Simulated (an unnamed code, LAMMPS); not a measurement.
**Ladder of methods for the lattice parameter c of wurtzite ZnO**

Reference value: 5.204 Å (measured, 4 K, no zero-point or thermal correction; as tabulated in arXiv:1206.3780).

```tsv
level (code)	value (Å)	difference (%)
ionic model binks1994 (shell model, LAMMPS)	5.138	-1.27
LDA (unnamed code)	5.152	-1.00
PBE (unnamed code)	5.293	+1.71
PBE-D3(BJ) (unnamed code)	5.256	+1.00
r²SCAN (unnamed code)	5.211	+0.13
```

Leaving aside ionic model binks1994, which can be fitted to such values or carry a doubt: Nearest, and too close to rank with a margin of 0.50 % (twice that across the reference) picked here for doubts on the reference and the settings, and for temperature and zero-point motion: r²SCAN (+0.13 %), LDA (-1.00 %). PBE (+1.71 %) misses by most. Within 4 %: LDA, PBE, PBE-D3(BJ), r²SCAN.

The measured value isn't corrected to a static lattice, so vibrations enter the comparison. A static lattice is as a rule a little smaller than the measured one.  Cutoffs and k meshes differ between the levels. The unnamed code's density-functional and Hartree–Fock values are scalar-relativistic unless marked +SOC, with PAW data made under PBE.

Empirical potentials (ionic model binks1994) are fitted to chosen data, which need not cover the solid at hand: agreement can be built in, and what lay outside the fit can be far off.

Differences are worked out from the printed values.

The unnamed code is a program for electronic structure.
